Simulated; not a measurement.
# BSiH2 (doublet): PBE, r2SCAN, PBE0, B3LYP, wB97M-V, B2PLYP, RPA-PBE over vertical spin and charge gaps, cc-pVDZ, part 2 of 3

Gaussian basis; cc-pVDZ, all electrons in the functionals, frozen cores in the correlation of double hybrids and RPA. The steps go on from the part before.

### Step 12. PBE0, charge 1, singlet

in.yaml

```yaml
crystal:
  periodic: [false, false, false]
  atoms:
    - {symbol: Si, position_ang: [0.000000, 0.000000, 0.634524]}
    - {symbol: B, position_ang: [0.000000, 0.000000, -1.290679]}
    - {symbol: H, position_ang: [0.000000, -1.025810, -1.918468]}
    - {symbol: H, position_ang: [0.000000, 1.025810, -1.918468]}
basis:
  gaussian: {orbitals: cc-pVDZ}
total_charge: 1
magnetization: {spin_polarized: true, initial_magnetization: 0}
hamiltonian: {xc: {name: PBE0}}
output: {forces: true, orbitals: {seedname: orbitals}}
```

Launch:

```bash
> dft run in.yaml --threads 1 --pin off --events-out ev --progress --plain --max-ram 2816MiB --backend cpu
```

Standard output:

```text
Functional definition: PBE0
  name "PBE0"
  cite "Adamo & Barone, J. Chem. Phys. 110, 6158 (1999) doi:10.1063/1.478522"
  cite "Perdew, Burke & Ernzerhof, Phys. Rev. Lett. 77, 3865 (1996) doi:10.1103/PhysRevLett.77.3865"
  parent pbe
  parameter a = 0.25
  parameter kappa = 0.804
  parameter beta = 0.06672455060314922
  exchange = (1 - a)*pbe_x(kappa = kappa, mu = beta*pi^2/3) + a*exact_x
  correlation = pbe_c(beta = beta)
402 factors; integrals over basis functions are off by at most 8.2e-4 eV
mean field evaluation 1: about -8567.2998 eV, gradient 1.8e1 eV
mean field evaluation 2: about -8567.6703 eV, gradient 1.6e1 eV
mean field evaluation 4: about -8570.0448 eV, gradient 3.9e-1 eV
mean field evaluation 8: about -8570.1060 eV, gradient 6.3e-3 eV
mean field evaluation 16: about -8570.1424 eV, gradient 3.0e-1 eV
mean field evaluation 32: about -8570.1060 eV, gradient 1.6e-5 eV
mean field -8570.16785378 eV, -314.9478595578 hartree, gradient 1.1e-5 eV, S^2 0.425337; 6 other end points of the search recorded, 0 dependent functions left out
the calculation of the forces begins
reference -8570.16787600 eV, -314.9478603745 hartree; 10, 10 occupied and 32, 32 virtual orbitals, 402 factors
Total energy: -8570.16787600 eV, -314.9478603745 hartree
Atom 0 at     0.000000     0.000000     0.634524 Å, force     0.000002    -0.000000     1.843447 eV/Å
Atom 1 at     0.000000     0.000000    -1.290679 Å, force    -0.000004     0.000000    -2.014152 eV/Å
Atom 2 at     0.000000    -1.025810    -1.918468 Å, force     0.000001    -0.189034     0.085353 eV/Å
Atom 3 at     0.000000     1.025810    -1.918468 Å, force     0.000001     0.189034     0.085353 eV/Å
Dipole moment:    -0.000001     0.000000     0.100111 e Å
```

Run time: 1.9 s. Hardware: 1 thread of AMD EPYC 7R13, shared host; peak memory 0.36 GiB.

From the report: ⟨S²⟩ of the determinant 0.425 (pure singlet: 0.00).

From charge 0, doublet: +8.606 eV.

### Step 13. PBE0, charge 1, triplet

Changes to in.yaml since step 12:

```diff
@@ -10,3 +10,3 @@
 total_charge: 1
-magnetization: {spin_polarized: true, initial_magnetization: 0}
+magnetization: {spin_polarized: true, initial_magnetization: 2}
 hamiltonian: {xc: {name: PBE0}}
```

Launched as before.

Standard output:

```text
Functional definition: PBE0
  name "PBE0"
  cite "Adamo & Barone, J. Chem. Phys. 110, 6158 (1999) doi:10.1063/1.478522"
  cite "Perdew, Burke & Ernzerhof, Phys. Rev. Lett. 77, 3865 (1996) doi:10.1103/PhysRevLett.77.3865"
  parent pbe
  parameter a = 0.25
  parameter kappa = 0.804
  parameter beta = 0.06672455060314922
  exchange = (1 - a)*pbe_x(kappa = kappa, mu = beta*pi^2/3) + a*exact_x
  correlation = pbe_c(beta = beta)
402 factors; integrals over basis functions are off by at most 8.2e-4 eV
mean field evaluation 1: about -8561.2984 eV, gradient 3.0e1 eV
mean field evaluation 2: about -8515.2030 eV, gradient 6.6e1 eV
mean field evaluation 4: about -8569.5918 eV, gradient 2.9e0 eV
mean field evaluation 8: about -8569.7604 eV, gradient 5.3e-2 eV
mean field evaluation 16: about -8569.7604 eV, gradient 5.1e-5 eV
mean field -8569.76040830 eV, -314.9328862129 hartree, gradient 5.1e-5 eV, S^2 2.004972; 1 other end points of the search recorded, 0 dependent functions left out
the calculation of the forces begins
reference -8569.76043069 eV, -314.9328870357 hartree; 11, 9 occupied and 31, 33 virtual orbitals, 402 factors
Total energy: -8569.76043069 eV, -314.9328870357 hartree
Atom 0 at     0.000000     0.000000     0.634524 Å, force    -0.000000     0.000000     0.509089 eV/Å
Atom 1 at     0.000000     0.000000    -1.290679 Å, force     0.000000    -0.000000    -1.642703 eV/Å
Atom 2 at     0.000000    -1.025810    -1.918468 Å, force    -0.000000    -0.478677     0.566807 eV/Å
Atom 3 at     0.000000     1.025810    -1.918468 Å, force    -0.000000     0.478677     0.566807 eV/Å
Dipole moment:    -0.000000     0.000000     0.238061 e Å
```

Run time: 0.97 s. Hardware: 1 thread of AMD EPYC 7R13, shared host; peak memory 0.36 GiB.

From the report: ⟨S²⟩ of the determinant 2.005 (pure triplet: 2.00).

From charge 0, doublet: +9.014 eV.

### Step 14. B3LYP, charge 0, doublet

Changes to in.yaml since step 13:

```diff
@@ -9,5 +9,3 @@
   gaussian: {orbitals: cc-pVDZ}
-total_charge: 1
-magnetization: {spin_polarized: true, initial_magnetization: 2}
-hamiltonian: {xc: {name: PBE0}}
-output: {forces: true, orbitals: {seedname: orbitals}}
+magnetization: {spin_polarized: true, initial_magnetization: 1}
+hamiltonian: {xc: {name: B3LYP}}
```

Launched as before.

Standard output, shortened:

```text
Functional definition: B3LYP
  name "B3LYP"
  cite "Stephens, Devlin, Chabalowski & Frisch, J. Phys. Chem. 98, 11623 (1994) doi:10.1021/j100096a001"
  cite "Becke, Phys. Rev. A 38, 3098 (1988) doi:10.1103/PhysRevA.38.3098"
  cite "Lee, Yang & Parr, Phys. Rev. B 37, 785 (1988) doi:10.1103/PhysRevB.37.785"
  cite "Vosko, Wilk & Nusair, Can. J. Phys. 58, 1200 (1980) doi:10.1139/p80-159"
[...]
402 factors; integrals over basis functions are off by at most 8.2e-4 eV
[...]
mean field -8583.88068775 eV, -315.4517969115 hartree, gradient 2.5e-5 eV, S^2 0.752701; 4 other end points of the search recorded, 0 dependent functions left out
reference -8583.88087628 eV, -315.4518038399 hartree; 11, 10 occupied and 31, 32 virtual orbitals, 402 factors
Total energy: -8583.88087628 eV, -315.4518038399 hartree
```

Wall time 1.1 s (1 thread of AMD EPYC 7R13, shared host); peak memory 0.36 GiB.

From the report: ⟨S²⟩ of the determinant 0.753 (pure doublet: 0.75).

### Step 15. B3LYP, charge 0, quartet

Changes to in.yaml since step 14:

```diff
@@ -9,3 +9,3 @@
   gaussian: {orbitals: cc-pVDZ}
-magnetization: {spin_polarized: true, initial_magnetization: 1}
+magnetization: {spin_polarized: true, initial_magnetization: 3}
 hamiltonian: {xc: {name: B3LYP}}
```

The command is unchanged.

Standard output, shortened:

```text
Functional definition: B3LYP
  name "B3LYP"
  cite "Stephens, Devlin, Chabalowski & Frisch, J. Phys. Chem. 98, 11623 (1994) doi:10.1021/j100096a001"
  cite "Becke, Phys. Rev. A 38, 3098 (1988) doi:10.1103/PhysRevA.38.3098"
  cite "Lee, Yang & Parr, Phys. Rev. B 37, 785 (1988) doi:10.1103/PhysRevB.37.785"
  cite "Vosko, Wilk & Nusair, Can. J. Phys. 58, 1200 (1980) doi:10.1139/p80-159"
[...]
402 factors; integrals over basis functions are off by at most 8.2e-4 eV
[...]
mean field -8582.49364943 eV, -315.4008241933 hartree, gradient 4.2e-5 eV, S^2 3.751071; 0 other end points of the search recorded, 0 dependent functions left out
reference -8582.49383156 eV, -315.4008308866 hartree; 12, 9 occupied and 30, 33 virtual orbitals, 402 factors
Total energy: -8582.49383156 eV, -315.4008308866 hartree
```

It took 0.91 s on 1 thread of AMD EPYC 7R13, shared host; peak memory 0.36 GiB.

From the report: ⟨S²⟩ of the determinant 3.751 (pure quartet: 3.75).

From charge 0, doublet: +1.387 eV.

### Step 16. B3LYP, charge 1, singlet

Changes to in.yaml since step 15:

```diff
@@ -9,3 +9,4 @@
   gaussian: {orbitals: cc-pVDZ}
-magnetization: {spin_polarized: true, initial_magnetization: 3}
+total_charge: 1
+magnetization: {spin_polarized: true, initial_magnetization: 0}
 hamiltonian: {xc: {name: B3LYP}}
```

Same command.

Standard output, shortened:

```text
Functional definition: B3LYP
  name "B3LYP"
  cite "Stephens, Devlin, Chabalowski & Frisch, J. Phys. Chem. 98, 11623 (1994) doi:10.1021/j100096a001"
  cite "Becke, Phys. Rev. A 38, 3098 (1988) doi:10.1103/PhysRevA.38.3098"
  cite "Lee, Yang & Parr, Phys. Rev. B 37, 785 (1988) doi:10.1103/PhysRevB.37.785"
  cite "Vosko, Wilk & Nusair, Can. J. Phys. 58, 1200 (1980) doi:10.1139/p80-159"
[...]
402 factors; integrals over basis functions are off by at most 8.2e-4 eV
[...]
mean field -8575.33511296 eV, -315.1377528304 hartree, gradient 1.0e-5 eV, S^2 0.258845; 5 other end points of the search recorded, 0 dependent functions left out
reference -8575.33530676 eV, -315.1377599525 hartree; 10, 10 occupied and 32, 32 virtual orbitals, 402 factors
Total energy: -8575.33530676 eV, -315.1377599525 hartree
```

Wall time 1.7 s (1 thread of AMD EPYC 7R13, shared host); peak memory 0.36 GiB.

From the report: ⟨S²⟩ of the determinant 0.259 (pure singlet: 0.00).

From charge 0, doublet: +8.546 eV.

### Step 17. B3LYP, charge 1, triplet

Changes to in.yaml since step 16:

```diff
@@ -10,3 +10,3 @@
 total_charge: 1
-magnetization: {spin_polarized: true, initial_magnetization: 0}
+magnetization: {spin_polarized: true, initial_magnetization: 2}
 hamiltonian: {xc: {name: B3LYP}}
```

Same command.

Standard output, shortened:

```text
Functional definition: B3LYP
  name "B3LYP"
  cite "Stephens, Devlin, Chabalowski & Frisch, J. Phys. Chem. 98, 11623 (1994) doi:10.1021/j100096a001"
  cite "Becke, Phys. Rev. A 38, 3098 (1988) doi:10.1103/PhysRevA.38.3098"
  cite "Lee, Yang & Parr, Phys. Rev. B 37, 785 (1988) doi:10.1103/PhysRevB.37.785"
  cite "Vosko, Wilk & Nusair, Can. J. Phys. 58, 1200 (1980) doi:10.1139/p80-159"
[...]
402 factors; integrals over basis functions are off by at most 8.2e-4 eV
[...]
mean field -8574.79990565 eV, -315.1180843246 hartree, gradient 1.9e-5 eV, S^2 2.003575; 1 other end points of the search recorded, 0 dependent functions left out
reference -8574.80008975 eV, -315.1180910899 hartree; 11, 9 occupied and 31, 33 virtual orbitals, 402 factors
Total energy: -8574.80008975 eV, -315.1180910899 hartree
```

It took 0.82 s on 1 thread of AMD EPYC 7R13, shared host; peak memory 0.36 GiB.

From the report: ⟨S²⟩ of the determinant 2.004 (pure triplet: 2.00).

From charge 0, doublet: +9.081 eV.

### Step 18. wB97M-V, charge 0, doublet

Changes to in.yaml since step 17:

```diff
@@ -9,4 +9,4 @@
   gaussian: {orbitals: cc-pVDZ}
-total_charge: 1
-magnetization: {spin_polarized: true, initial_magnetization: 2}
-hamiltonian: {xc: {name: B3LYP}}
+magnetization: {spin_polarized: true, initial_magnetization: 1}
+hamiltonian: {xc: {name: wB97M-V}}
+output: {forces: true, orbitals: {seedname: orbitals}}
```

Launched as before.

Standard output:

```text
Functional definition: wB97M-V
  name "wB97M-V"
  cite "Mardirossian & Head-Gordon, J. Chem. Phys. 144, 214110 (2016) doi:10.1063/1.4952647"
  cite "Becke, J. Chem. Phys. 107, 8554 (1997) doi:10.1063/1.475007"
  cite "Vydrov & Van Voorhis, J. Chem. Phys. 133, 244103 (2010) doi:10.1063/1.3521275"
  # Of w^i u^j: cxij and so on, Table III.
  parameter omega = 0.3/bohr
  parameter cx = 0.15
  parameter cx01 = 1.007
  parameter cx10 = 0.259
  parameter css00 = 0.443
  parameter css04 = -1.437
  parameter css10 = -4.535
  parameter css20 = -3.390
  parameter css43 = 4.278
  parameter cos00 = 1.000
  parameter cos10 = 1.358
  parameter cos20 = 2.924
  parameter cos21 = -8.812
  parameter cos60 = -1.390
  parameter cos61 = 9.142
  parameter b = 6.0
  parameter c = 0.01
  gx(w, u) = 1 - cx + cx01*u + cx10*w
  gss(w, u) = css00 + css04*u^4 + css10*w + css20*w^2 + css43*w^4*u^3
  gos(w, u) = cos00 + cos10*w + (cos20 + cos21*u)*w^2 + (cos60 + cos61*u)*w^6
  exchange = spin_sum(e_x_unif_sr(omega)*gx(b97_w, b97_u_x)) + cx*exact_x_sr(omega) + exact_x_lr(omega)
  correlation = spin_sum(e_c_pw_mod_same_spin*gss(b97_w, b97_u_same))
      + integral(e_c_pw_mod_opposite_spin*gos(b97_w_opposite, b97_u_opposite)) + vv10(b, c)
402 factors; integrals over basis functions are off by at most 8.2e-4 eV
149 factors; integrals over basis functions are off by at most 8.8e-6 eV
mean field evaluation 1: about -8580.5124 eV, gradient 1.3e1 eV
mean field evaluation 2: about -8581.4805 eV, gradient 8.3e0 eV
mean field evaluation 4: about -8582.0255 eV, gradient 2.9e-1 eV
mean field evaluation 8: about -8582.0672 eV, gradient 5.7e-2 eV
mean field evaluation 16: about -8582.0674 eV, gradient 4.3e-5 eV
mean field -8582.06736870 eV, -315.3851586657 hartree, gradient 4.4e-5 eV, S^2 0.751430; 2 other end points of the search recorded, 0 dependent functions left out
the calculation of the forces begins
reference -8582.06740055 eV, -315.3851598362 hartree; 11, 10 occupied and 31, 32 virtual orbitals, 402 factors
Total energy: -8582.06740055 eV, -315.3851598362 hartree
Atom 0 at     0.000000     0.000000     0.634524 Å, force     0.000000     0.000000     0.114374 eV/Å
Atom 1 at     0.000000     0.000000    -1.290679 Å, force    -0.000000     0.000000     0.026942 eV/Å
Atom 2 at     0.000000    -1.025810    -1.918468 Å, force     0.000000    -0.147775    -0.070658 eV/Å
Atom 3 at     0.000000     1.025810    -1.918468 Å, force    -0.000000     0.147775    -0.070658 eV/Å
Dipole moment:    -0.000000     0.000000     0.129010 e Å
```

Run time: 3.7 s. Hardware: 1 thread of AMD EPYC 7R13, shared host; peak memory 0.36 GiB.

From the report: ⟨S²⟩ of the determinant 0.751 (pure doublet: 0.75).

### Step 19. wB97M-V, charge 0, quartet

Changes to in.yaml since step 18:

```diff
@@ -9,3 +9,3 @@
   gaussian: {orbitals: cc-pVDZ}
-magnetization: {spin_polarized: true, initial_magnetization: 1}
+magnetization: {spin_polarized: true, initial_magnetization: 3}
 hamiltonian: {xc: {name: wB97M-V}}
```

The command is unchanged.

Standard output:

```text
Functional definition: wB97M-V
  name "wB97M-V"
  cite "Mardirossian & Head-Gordon, J. Chem. Phys. 144, 214110 (2016) doi:10.1063/1.4952647"
  cite "Becke, J. Chem. Phys. 107, 8554 (1997) doi:10.1063/1.475007"
  cite "Vydrov & Van Voorhis, J. Chem. Phys. 133, 244103 (2010) doi:10.1063/1.3521275"
  # Of w^i u^j: cxij and so on, Table III.
  parameter omega = 0.3/bohr
  parameter cx = 0.15
  parameter cx01 = 1.007
  parameter cx10 = 0.259
  parameter css00 = 0.443
  parameter css04 = -1.437
  parameter css10 = -4.535
  parameter css20 = -3.390
  parameter css43 = 4.278
  parameter cos00 = 1.000
  parameter cos10 = 1.358
  parameter cos20 = 2.924
  parameter cos21 = -8.812
  parameter cos60 = -1.390
  parameter cos61 = 9.142
  parameter b = 6.0
  parameter c = 0.01
  gx(w, u) = 1 - cx + cx01*u + cx10*w
  gss(w, u) = css00 + css04*u^4 + css10*w + css20*w^2 + css43*w^4*u^3
  gos(w, u) = cos00 + cos10*w + (cos20 + cos21*u)*w^2 + (cos60 + cos61*u)*w^6
  exchange = spin_sum(e_x_unif_sr(omega)*gx(b97_w, b97_u_x)) + cx*exact_x_sr(omega) + exact_x_lr(omega)
  correlation = spin_sum(e_c_pw_mod_same_spin*gss(b97_w, b97_u_same))
      + integral(e_c_pw_mod_opposite_spin*gos(b97_w_opposite, b97_u_opposite)) + vv10(b, c)
402 factors; integrals over basis functions are off by at most 8.2e-4 eV
149 factors; integrals over basis functions are off by at most 8.8e-6 eV
mean field evaluation 1: about -8579.5538 eV, gradient 9.9e0 eV
mean field evaluation 2: about -8580.1432 eV, gradient 6.5e0 eV
mean field evaluation 4: about -8580.5178 eV, gradient 4.0e-1 eV
mean field evaluation 8: about -8580.5725 eV, gradient 1.2e-1 eV
mean field evaluation 16: about -8580.5736 eV, gradient 7.9e-5 eV
mean field -8580.57364476 eV, -315.3302653231 hartree, gradient 8.0e-5 eV, S^2 3.751027; 0 other end points of the search recorded, 0 dependent functions left out
the calculation of the forces begins
reference -8580.57367592 eV, -315.3302664683 hartree; 12, 9 occupied and 30, 33 virtual orbitals, 402 factors
Total energy: -8580.57367592 eV, -315.3302664683 hartree
Atom 0 at     0.000000     0.000000     0.634524 Å, force     0.000000     0.000000     0.891576 eV/Å
Atom 1 at     0.000000     0.000000    -1.290679 Å, force     0.000000    -0.000000    -1.600688 eV/Å
Atom 2 at     0.000000    -1.025810    -1.918468 Å, force     0.000000    -0.234661     0.354556 eV/Å
Atom 3 at     0.000000     1.025810    -1.918468 Å, force    -0.000000     0.234661     0.354556 eV/Å
Dipole moment:    -0.000000     0.000000     0.155886 e Å
```

Run time: 3.4 s. Hardware: 1 thread of AMD EPYC 7R13, shared host; peak memory 0.36 GiB.

From the report: ⟨S²⟩ of the determinant 3.751 (pure quartet: 3.75).

From charge 0, doublet: +1.494 eV.

### Step 20. wB97M-V, charge 1, singlet

Changes to in.yaml since step 19:

```diff
@@ -9,3 +9,4 @@
   gaussian: {orbitals: cc-pVDZ}
-magnetization: {spin_polarized: true, initial_magnetization: 3}
+total_charge: 1
+magnetization: {spin_polarized: true, initial_magnetization: 0}
 hamiltonian: {xc: {name: wB97M-V}}
```

Launched as before.

Standard output, shortened:

```text
Functional definition: wB97M-V
  name "wB97M-V"
  cite "Mardirossian & Head-Gordon, J. Chem. Phys. 144, 214110 (2016) doi:10.1063/1.4952647"
  cite "Becke, J. Chem. Phys. 107, 8554 (1997) doi:10.1063/1.475007"
  cite "Vydrov & Van Voorhis, J. Chem. Phys. 133, 244103 (2010) doi:10.1063/1.3521275"
  # Of w^i u^j: cxij and so on, Table III.
[...]
  gx(w, u) = 1 - cx + cx01*u + cx10*w
[...]
Total energy: -8573.72983600 eV, -315.0787599901 hartree
Atom 0 at     0.000000     0.000000     0.634524 Å, force     0.000000    -0.000000     2.186561 eV/Å
Atom 1 at     0.000000     0.000000    -1.290679 Å, force     0.000000     0.000000    -2.316961 eV/Å
Atom 2 at     0.000000    -1.025810    -1.918468 Å, force    -0.000000    -0.003804     0.065200 eV/Å
Atom 3 at     0.000000     1.025810    -1.918468 Å, force    -0.000000     0.003804     0.065200 eV/Å
Dipole moment:    -0.000000     0.000000     0.102689 e Å
```

It took 4 s on 1 thread of AMD EPYC 7R13, shared host; peak memory 0.36 GiB.

From the report: ⟨S²⟩ of the determinant 0.000 (pure singlet: 0.00).

From charge 0, doublet: +8.338 eV.

### Step 21. wB97M-V, charge 1, triplet

Changes to in.yaml since step 20:

```diff
@@ -10,3 +10,3 @@
 total_charge: 1
-magnetization: {spin_polarized: true, initial_magnetization: 0}
+magnetization: {spin_polarized: true, initial_magnetization: 2}
 hamiltonian: {xc: {name: wB97M-V}}
```

Same command.

Standard output:

```text
Functional definition: wB97M-V
  name "wB97M-V"
  cite "Mardirossian & Head-Gordon, J. Chem. Phys. 144, 214110 (2016) doi:10.1063/1.4952647"
  cite "Becke, J. Chem. Phys. 107, 8554 (1997) doi:10.1063/1.475007"
  cite "Vydrov & Van Voorhis, J. Chem. Phys. 133, 244103 (2010) doi:10.1063/1.3521275"
  # Of w^i u^j: cxij and so on, Table III.
  parameter omega = 0.3/bohr
  parameter cx = 0.15
  parameter cx01 = 1.007
  parameter cx10 = 0.259
  parameter css00 = 0.443
  parameter css04 = -1.437
  parameter css10 = -4.535
  parameter css20 = -3.390
  parameter css43 = 4.278
  parameter cos00 = 1.000
  parameter cos10 = 1.358
  parameter cos20 = 2.924
  parameter cos21 = -8.812
  parameter cos60 = -1.390
  parameter cos61 = 9.142
  parameter b = 6.0
  parameter c = 0.01
  gx(w, u) = 1 - cx + cx01*u + cx10*w
  gss(w, u) = css00 + css04*u^4 + css10*w + css20*w^2 + css43*w^4*u^3
  gos(w, u) = cos00 + cos10*w + (cos20 + cos21*u)*w^2 + (cos60 + cos61*u)*w^6
  exchange = spin_sum(e_x_unif_sr(omega)*gx(b97_w, b97_u_x)) + cx*exact_x_sr(omega) + exact_x_lr(omega)
  correlation = spin_sum(e_c_pw_mod_same_spin*gss(b97_w, b97_u_same))
      + integral(e_c_pw_mod_opposite_spin*gos(b97_w_opposite, b97_u_opposite)) + vv10(b, c)
402 factors; integrals over basis functions are off by at most 8.2e-4 eV
149 factors; integrals over basis functions are off by at most 8.8e-6 eV
mean field evaluation 1: about -8568.2479 eV, gradient 2.2e1 eV
mean field evaluation 2: about -8569.7622 eV, gradient 1.9e1 eV
mean field evaluation 4: about -8572.9197 eV, gradient 6.8e-1 eV
mean field evaluation 8: about -8572.9885 eV, gradient 1.5e-1 eV
mean field evaluation 16: about -8572.9901 eV, gradient 1.0e-3 eV
mean field -8572.99009360 eV, -315.0515749585 hartree, gradient 5.7e-5 eV, S^2 2.003014; 1 other end points of the search recorded, 0 dependent functions left out
the calculation of the forces begins
reference -8572.99012618 eV, -315.0515761558 hartree; 11, 9 occupied and 31, 33 virtual orbitals, 402 factors
Total energy: -8572.99012618 eV, -315.0515761558 hartree
Atom 0 at     0.000000     0.000000     0.634524 Å, force     0.000000     0.000000     0.613249 eV/Å
Atom 1 at     0.000000     0.000000    -1.290679 Å, force     0.000000     0.000000    -1.981915 eV/Å
Atom 2 at     0.000000    -1.025810    -1.918468 Å, force    -0.000000    -0.367558     0.684333 eV/Å
Atom 3 at     0.000000     1.025810    -1.918468 Å, force    -0.000000     0.367558     0.684333 eV/Å
Dipole moment:    -0.000000     0.000000     0.268879 e Å
```

It took 3.7 s on 1 thread of AMD EPYC 7R13, shared host; peak memory 0.36 GiB.

From the report: ⟨S²⟩ of the determinant 2.003 (pure triplet: 2.00).

From charge 0, doublet: +9.077 eV.

### Step 22. B2PLYP, charge 0, doublet

Changes to in.yaml since step 21:

```diff
@@ -9,5 +9,4 @@
   gaussian: {orbitals: cc-pVDZ}
-total_charge: 1
-magnetization: {spin_polarized: true, initial_magnetization: 2}
-hamiltonian: {xc: {name: wB97M-V}}
-output: {forces: true, orbitals: {seedname: orbitals}}
+magnetization: {spin_polarized: true, initial_magnetization: 1}
+hamiltonian: {xc: {name: B2PLYP}}
+correlation: {electrons: outside_noble_gas}
```

Same command.

Standard output, shortened:

```text
Functional definition: B2PLYP
  name "B2PLYP"
  cite "Grimme, J. Chem. Phys. 124, 034108 (2006) doi:10.1063/1.2148954"
  cite "Becke, Phys. Rev. A 38, 3098 (1988) doi:10.1103/PhysRevA.38.3098"
  cite "Lee, Yang & Parr, Phys. Rev. B 37, 785 (1988) doi:10.1103/PhysRevB.37.785"
[...]
402 factors; integrals over basis functions are off by at most 8.2e-4 eV
[...]
mean field -8577.41542724 eV, -315.2142029701 hartree, gradient 7.7e-6 eV, S^2 0.754600; 6 other end points of the search recorded, 0 dependent functions left out
6 core orbitals not correlated: weight in the atoms' cores, before any rotation towards them, 1.000 or more for the frozen orbitals, at most 0.000 for the correlated occupied ones
reference -8577.41554671 eV, -315.2142073606 hartree; 5, 4 occupied and 31, 32 virtual orbitals, 402 factors
second order -5.07592828 eV of doubles, -0.00000000 eV of singles
Total energy: -8578.78604735 eV, -315.2645723299 hartree
```

It took 1.9 s on 1 thread of AMD EPYC 7R13, shared host; peak memory 0.36 GiB.

From the report: ⟨S²⟩ of the determinant 0.755 (pure doublet: 0.75).

(Part 2 of 3 ends here.)
